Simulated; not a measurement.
Sb2Te3 in space group R-3m (No. 166; Sb on 6c, Te on 6c, Te on 3a), r²SCAN in a plane-wave PAW code, all energies at zero smearing, with the estimated change up to a 700 eV cutoff added, with one set of potentials and settings (totals compare only within such a set). Cell of 5 atoms (2 Sb, 3 Te): -33983.381 eV.

```json
[
 {"element": "Sb", "reference phase": "R-3m, 2 atoms in the cell", "E (eV/atom)": "-6499.1272"},
 {"element": "Te", "reference phase": "P3_121, 3 atoms in the cell", "E (eV/atom)": "-6994.8235"}
]
```

Formation energy per atom, worked out: (-33983.381 − 2×(-6499.1272) − 3×(-6994.8235))/5 = -0.131 eV/atom (-13 kJ per mol of atoms), at 0 K, without zero-point energy or fitted corrections.

Measured, for comparison: ΔH_f (eV/atom) -0.12 [room temperature; 298 K; as given in Amanda Wang, Ryan Kingsbury, Matthew McDermott et al., Scientific Reports (2021), doi:10.1038/s41598-021-94550-5] against -0.13. The calculation is for a static lattice.

The r²SCAN relaxation kept the symmetry of its start. A crystal of weakly bound layers computed without a dispersion correction: the cell and the soft elastic constants depend strongly on that. The references are the lowest solids computed at this level, not always the standard phases. Spin–orbit coupling is left out wherever it is not named.

Potentials: the later of the program's two PAW sets.
